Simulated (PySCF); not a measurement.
# r2SCAN/STO-6G run of HNC (hydrogen isocyanide)

What is the energy change on altering one bond length of HNC (hydrogen isocyanide) at r2SCAN/STO-6G? The job is set up through a Python script.

The calculation is run with PySCF 2.14.0.

12 further runs of the same task are left out: 3 that didn't finish, 9 set aside as unsound or not needed.

**What is known from experiment.**

For gaseous hydrogen isocyanide in its ground vibrational state, the rotational constant B of HN¹³C is 43545.6000 ± 0.0047 MHz (one standard deviation), from a fit that combines the J = 1–0 frequency observed in the dark cloud LDN 1512 with laboratory data [1]. Hyperfine structure in the same astronomical transition gives ¹⁴N quadrupole couplings eQq of 272.5 ± 5.1 kHz for HN¹³C, with the other hyperfine parameters held fixed, and 288.2 ± 7.1 kHz for DNC [1]. An earlier laboratory value for HNC, quoted in the same paper, is 264.5 ± 4.6 kHz, which agrees with that for HN¹³C within the uncertainties [1]. Deuteration alters the zero-point averaging, which may explain part of the higher DNC value. The deuterium coupling in DNC is 265.9 ± 8.3 kHz [1].

A weak emission band near 3650 cm⁻¹, recovered by spectral reconstruction after photolysis of methyl cyanoformate at 193 nm, is tentatively assigned to the N–H stretch [2]. Anharmonicity places this fundamental roughly 170 cm⁻¹ below the harmonic wavenumber. The N–C stretch lies at 2027.6 cm⁻¹ in solid argon at 5 K, with a matrix-site variant at 2023.5 cm⁻¹ that weakens on annealing [4]. Circumstellar HNC around V4334 Sgr absorbs at 21.61 µm [3], a position that matches the bending fundamental, near 460 cm⁻¹.

Sources

[1] "Hyperfine structure in the J = 1-0 transitions of DCO+, DNC, and HN13C: astronomical observations and quantum-chemical calculations" (2009, arXiv:0909.0390)
[2] "Predissociation of methyl cyanoformate: The HCN and HNC channels" (2016, arXiv:1606.06230)
[3] "The infrared view of dust and molecules around V4334 Sgr (Sakurai's Object): a 20-year retrospective" (2020, arXiv:2002.00907)
[4] "Cyanides, Isocyanides, and Hydrides of Zn, Cd and Hg from Metal Atom and HCN Reactions: Matrix Infrared Spectra and Electronic Structure Calculations" (2021, doi:10.1002/cphc.202100011)

The runs below aren't set against these values.

## Step 1: The system as given

The species is HNC (3 atoms), meant as a singlet with charge 0. SMILES: `[C-]#[NH+]`. The coordinates come from a PBE0-D4/def2-TZVP relaxation.

Bond lengths: C1–N2 1.163 Å, N2–H3 0.997 Å. Angles: C1–N2–H3 180.0°.

## Step 2: A single-point energy at r2SCAN/STO-6G

Input file start.xyz:

```xyz
3

C     -0.623470     0.883520    -0.241540
N      0.031410    -0.044070     0.012200
H      0.592060    -0.839450     0.229340
```

Input file run.py:

```python
from pyscf import gto, dft

system = gto.M(
    atom='start.xyz',
    basis='sto-6g',
    charge=0,
    spin=0,
    max_memory=1860,
    verbose=3,
)

ks = dft.RKS(system, xc='r2scan')
ks.conv_tol = 1e-10
ks.grids.level = 5
ks.kernel()
if not ks.converged:
    ks = ks.newton().run(ks.mo_coeff, ks.mo_occ)

energy = ks.e_tot
print(f'total energy: {energy:.8f} hartree')
```

On the command line:

```
$ OMP_NUM_THREADS=1 python run.py
```

Standard output:

```text
converged SCF energy = -93.0312440974753
total energy: -93.03124410 hartree
```

It took 1 s on 1 thread of AMD EPYC 9R45 (Zen 5), shared host; peak memory 0.16 GiB.

## Step 3: The distorted shape, same level

Input file mol.xyz:

```xyz
3

C     -1.632618     2.315173    -0.632384
N     -0.977738     1.387583    -0.378644
H      0.592060    -0.839450     0.229340
```

Input file calc.py:

```python
from pyscf import gto, dft

mol = gto.M(
    atom='mol.xyz',
    spin=0,
    max_memory=1860,
    verbose=3,
    basis='sto-6g',
)

myscf = dft.RKS(mol, xc='r2scan')
myscf.conv_tol = 1e-10
myscf.grids.level = 5
myscf.kernel()
if not myscf.converged:
    myscf = myscf.newton().run(myscf.mo_coeff, myscf.mo_occ)

e_tot = myscf.e_tot
print('E = %.10f Eh' % e_tot)
```

On the command line:

```
$ OMP_NUM_THREADS=1 python calc.py
```

Standard output:

```text
converged SCF energy = -92.7876126559348
E = -92.7876126559 Eh
```

It took 2.9 s on 1 thread of AMD EPYC 9R45 (Zen 5), shared host; peak memory 0.16 GiB.

## Step 4: Summary of results

At r2SCAN/STO-6G:

```
                                                         quantity         value
                                        first shape: total energy  -93.03124 Eh
                                       first shape: dipole moment        2.65 D
                                         first shape: HOMO energy      -5.18 eV
                                         first shape: LUMO energy       2.88 eV
                                       first shape: HOMO–LUMO gap       8.06 eV
                                    distorted shape: total energy  -92.78761 Eh
                                   distorted shape: dipole moment        1.98 D
                                     distorted shape: HOMO energy      -5.52 eV
                                     distorted shape: LUMO energy      -4.93 eV
                                   distorted shape: HOMO–LUMO gap       0.58 eV
energy change with the N2–H3 bond stretched from 0.997 to 2.792 Å      6.630 eV
```

One bond (distorted shape) is far stretched, which a spin-restricted single reference describes badly; a broken-symmetry solution may lie lower. With the N2–H3 bond stretched from 0.997 to 2.792 Å the energy rises by 6.63 eV (640 kJ/mol). The first shape isn't relaxed at this level, so the change isn't measured from a minimum. A restricted reference can't describe the breaking bond well at this length. The minimal basis adds a large error of its own.
